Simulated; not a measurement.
# The cluster Li3S+: single points with varied inputs, part 2 of 2

Gaussian basis; the settings change from run to run. Earlier steps stand in the parts before.

## Step 11: wB97/def2-SVPD

This run has unrestricted orbitals.

File in.yaml:

```yaml
crystal:
  periodic: [false, false, false]
  atoms:
    - {symbol: Li, position_ang: [-0.217346, -2.121801, 0.352783]}
    - {symbol: Li, position_ang: [1.946374, 0.827852, -0.446326]}
    - {symbol: Li, position_ang: [-1.729116, 1.294005, 0.092903]}
    - {symbol: S, position_ang: [0.000088, -0.000056, 0.000650]}
basis:
  gaussian: {orbitals: def2-SVPD}
total_charge: 1
magnetization: {spin_polarized: true, initial_magnetization: 0}
hamiltonian: {xc: {name: wB97}}
scf: {omitted_lower_state_checks: [starts]}
output: {forces: true}
```

On the command line:

```bash
dft run in.yaml --threads 2 --pin off --events-out ev --progress --plain --max-ram 4352MiB
```

Standard output:

```text
Functional definition: wB97
  name "wB97"
  cite "Chai & Head-Gordon, J. Chem. Phys. 128, 084106 (2008) doi:10.1063/1.2834918"
  cite "Becke, J. Chem. Phys. 107, 8554 (1997) doi:10.1063/1.475007"
  parameter omega = 0.4/bohr
  parameter cx1 = 1.13116
  parameter cx2 = -2.74915
  parameter cx3 = 12.0900
  parameter cx4 = -5.71642
  parameter css1 = -2.55352
  parameter css2 = 11.8926
  parameter css3 = -26.9452
  parameter css4 = 17.0927
  parameter cos1 = 3.99051
  parameter cos2 = -17.0066
  parameter cos3 = 1.07292
  parameter cos4 = 8.88211
  # The coefficients of nought are those of the uniform gas.
  exchange = spin_sum(e_x_unif_sr(omega)*poly(b97_u_x, 1, cx1, cx2, cx3, cx4)) + exact_x_lr(omega)
  correlation = spin_sum(e_c_pw_same_spin*poly(b97_u_same, 1, css1, css2, css3, css4))
      + integral(e_c_pw_opposite_spin*poly(b97_u_opposite, 1, cos1, cos2, cos3, cos4))
these checks for a lower state are left out or cut short: starts
717 factors; their error is unknown
391 factors; integrals over basis functions are off by at most 2.4e-5 eV
mean field evaluation 1: about -11436.6212 eV, gradient 3.4e1 eV
mean field evaluation 2: about -11440.8507 eV, gradient 2.3e1 eV
mean field evaluation 4: about -11443.7166 eV, gradient 1.5e-1 eV
mean field evaluation 8: about -11443.6760 eV, gradient 4.7e-3 eV
mean field -11443.67598629 eV, -420.5473356938 hartree, gradient 6.3e-5 eV, S^2 0.000000; 0 other end points of the search recorded, 0 dependent functions left out
the calculation of the forces begins
reference -11443.67596412 eV, -420.5473348791 hartree; 12, 12 occupied and 51, 51 virtual orbitals, 717 factors
Total energy: -11443.67596412 eV, -420.5473348791 hartree
Atom 0 at    -0.217346    -2.121801     0.352783 Å, force    -0.007740    -0.075676     0.012665 eV/Å
Atom 1 at     1.946374     0.827852    -0.446326 Å, force     0.069349     0.029208    -0.015774 eV/Å
Atom 2 at    -1.729116     1.294005     0.092903 Å, force    -0.061642     0.045822     0.003443 eV/Å
Atom 3 at     0.000088    -0.000056     0.000650 Å, force     0.000033     0.000646    -0.000334 eV/Å
Dipole moment:    -0.000195     0.000137    -0.001447 e Å
Checks for a lower state left out: starts
```

Run time: 4.8 s. Hardware: 2 threads of Arm Neoverse V1, shared host.

Largest force 0.077 eV/Å, ⟨S²⟩ 0.000.

## Step 12: PBE-QIDH/STO-3G

This run has multiplicity 3, atoms shaken by 0.03 Å.

File in.yaml:

```yaml
crystal:
  periodic: [false, false, false]
  atoms:
    - {symbol: Li, position_ang: [-0.217707, -2.098742, 0.357790]}
    - {symbol: Li, position_ang: [1.939252, 0.905566, -0.484551]}
    - {symbol: Li, position_ang: [-1.685260, 1.233812, 0.116500]}
    - {symbol: S, position_ang: [-0.003881, -0.028695, -0.015742]}
basis:
  gaussian: {orbitals: STO-3G}
total_charge: 1
magnetization: {spin_polarized: true, initial_magnetization: 2}
hamiltonian: {xc: {name: PBE-QIDH}}
scf: {omitted_lower_state_checks: [starts]}
output: {forces: true}
```

Same command.

Standard output:

```text
Functional definition: PBE-QIDH
  name "PBE-QIDH"
  cite "Brémond, Sancho-García, Pérez-Jiménez & Adamo, J. Chem. Phys. 141, 031101 (2014) doi:10.1063/1.4890314"
  cite "Perdew, Burke & Ernzerhof, Phys. Rev. Lett. 77, 3865 (1996) doi:10.1103/PhysRevLett.77.3865"
  parameter a = 3^(-1/3)
  parameter c = 1/3
  exchange = (1 - a)*pbe_x + a*exact_x
  correlation = (1 - c)*pbe_c + c*(mp2_os + mp2_ss)
these checks for a lower state are left out or cut short: starts
276 factors; integrals over basis functions are off by at most 1.1e-3 eV
mean field evaluation 1: about -11307.9516 eV, gradient 8.8e0 eV
mean field evaluation 2: about -11308.0091 eV, gradient 9.0e0 eV
mean field evaluation 4: about -11308.9338 eV, gradient 4.7e-1 eV
mean field evaluation 8: about -11308.9406 eV, gradient 2.3e-2 eV
mean field evaluation 16: about -11308.9407 eV, gradient 6.9e-4 eV
mean field -11308.94070438 eV, -415.5959054107 hartree, gradient 6.4e-6 eV, S^2 2.001334; 0 other end points of the search recorded, 0 dependent functions left out
5 core orbitals not correlated: weight in the atoms' cores, before any rotation towards them, 1.000 or more for the frozen orbitals, at most 0.000 for the correlated occupied ones
reference -11308.94071802 eV, -415.5959059120 hartree; 8, 6 occupied and 11, 13 virtual orbitals, 276 factors
second order -0.96430760 eV of doubles, -0.00000000 eV of singles
the calculation of the forces begins
Total energy: -11309.26215389 eV, -415.6077184622 hartree
Atom 0 at    -0.217707    -2.098742     0.357790 Å, force    -0.095826    -0.868238     0.151196 eV/Å
Atom 1 at     1.939252     0.905566    -0.484551 Å, force     0.186304     0.105104    -0.053236 eV/Å
Atom 2 at    -1.685260     1.233812     0.116500 Å, force    -0.755212     0.577455     0.051880 eV/Å
Atom 3 at    -0.003881    -0.028695    -0.015742 Å, force     0.664734     0.185678    -0.149840 eV/Å
Dipole moment:     0.048586    -0.068638     0.012566 e Å
Checks for a lower state left out: starts
```

Run time: 2 s. Hardware: 2 threads of Arm Neoverse V1, shared host.

Largest force 0.952 eV/Å, ⟨S²⟩ 2.001.

## Step 13: SVWN5/def2-mTZVPP

Options: finite nuclei, relativity set to none.

File in.yaml:

```yaml
crystal:
  periodic: [false, false, false]
  atoms:
    - {symbol: Li, position_ang: [-0.217346, -2.121801, 0.352783]}
    - {symbol: Li, position_ang: [1.946374, 0.827852, -0.446326]}
    - {symbol: Li, position_ang: [-1.729116, 1.294005, 0.092903]}
    - {symbol: S, position_ang: [0.000088, -0.000056, 0.000650]}
basis:
  gaussian: {orbitals: def2-mTZVPP, nuclear_model: gaussian}
total_charge: 1
hamiltonian: {xc: {name: SVWN5}, pseudopotentials: {relativity: none}}
output: {forces: true}
```

Same command.

Standard output:

```text
Functional definition: SVWN5
  name "SVWN5"
  cite "Dirac, Proc. Camb. Phil. Soc. 26, 376 (1930) doi:10.1017/S0305004100016108"
  cite "Slater, Phys. Rev. 81, 385 (1951) doi:10.1103/PhysRev.81.385"
  cite "Vosko, Wilk & Nusair, Can. J. Phys. 58, 1200 (1980) doi:10.1139/p80-159"
  exchange = slater_x
  correlation = vwn5_c
647 factors; their error is unknown
mean field evaluation 1: about -11387.3721 eV, gradient 6.4e1 eV
mean field evaluation 2: about -11316.9231 eV, gradient 1.1e2 eV
mean field evaluation 4: about -11399.7903 eV, gradient 3.0e0 eV
mean field evaluation 8: about -11399.8087 eV, gradient 1.8e-2 eV
mean field evaluation 16: about -11399.8087 eV, gradient 5.1e-7 eV
mean field -11399.80874363 eV, -418.9352442606 hartree, gradient 5.1e-7 eV, S^2 0.000000; 0 other end points of the search recorded, 0 dependent functions left out
the calculation of the forces begins
reference -11399.80879511 eV, -418.9352461523 hartree; 12, 12 occupied and 48, 48 virtual orbitals, 647 factors
Total energy: -11399.80879511 eV, -418.9352461523 hartree
Atom 0 at    -0.217346    -2.121801     0.352783 Å, force     0.011238     0.109586    -0.018135 eV/Å
Atom 1 at     1.946374     0.827852    -0.446326 Å, force    -0.100598    -0.042959     0.023182 eV/Å
Atom 2 at    -1.729116     1.294005     0.092903 Å, force     0.089359    -0.067051    -0.004686 eV/Å
Atom 3 at     0.000088    -0.000056     0.000650 Å, force     0.000001     0.000424    -0.000361 eV/Å
Dipole moment:    -0.000185     0.000119    -0.001364 e Å
```

It took 0.55 s on 2 threads of Arm Neoverse V1, shared host.

Largest force 0.112 eV/Å.

## Step 14: All runs side by side

| level | charge | multiplicity | geometry | functions | energy (eV) | time |
| --- | --- | --- | --- | --- | --- | --- |
| wPBEh/def2-TZVP | 1 | 1 | relaxed | 79 | -11443.449 | 1.2 s |
| PBEsol/def2-mTZVPP | 2 | 2 | relaxed, point charge | 60 | -11402.816 | 1.4 s |
| PBE0-DH/def2-SVPD | 1 | 1 | relaxed | 63 | -11438.329 | 2.1 s |
| r2SCAN50/def2-TZVP | 1 | 3 | relaxed | 79 | -11442.871 | 9 s |
| SPW92/6-31G | 1 | 1 | relaxed | 40 | -11398.137 | 0.35 s |
| B97M-V/STO-3G | 1 | 1 | shaken | 24 | -11321.700 | 2.1 s |
| B3LYP5/def2-mTZVP | 0 | 2 | relaxed | 46 | -11450.041 | 1.8 s |
| B3LYP5/cc-pVDZ | 1 | 1 | relaxed | 60 | -11446.353 | 0.95 s |
| PBEsol/cc-pVDZ | 1 | 1 | relaxed | 60 | -11418.773 | 1.4 s |
| wB97/def2-SVPD | 1 | 1 | relaxed | 63 | -11443.676 | 4.8 s |
| PBE-QIDH/STO-3G | 1 | 3 | shaken | 24 | -11309.262 | 2 s |
| SVWN5/def2-mTZVPP | 1 | 1 | relaxed | 60 | -11399.809 | 0.55 s |

## Step 15: Outcome

The summary covers parts 1 to 2.

```
                                         quantity                    value
                                             runs                       12
                                         quickest      SPW92/6-31G, 0.35 s
                                          slowest  r2SCAN50/def2-TZVP, 9 s
spread of total energies, same state and geometry                  48.2 eV
```

r2SCAN50/def2-TZVP took 26 times as long as SPW92/6-31G. The jobs differ in tasks and options as well as level. The totals spread over 48 eV; they can't be compared across methods or bases. At the B3LYP-D4/def2-TZVP geometry and in the same state, runs without warnings or point charges leave forces up to 0.26 eV/Å (PBEsol/cc-pVDZ).
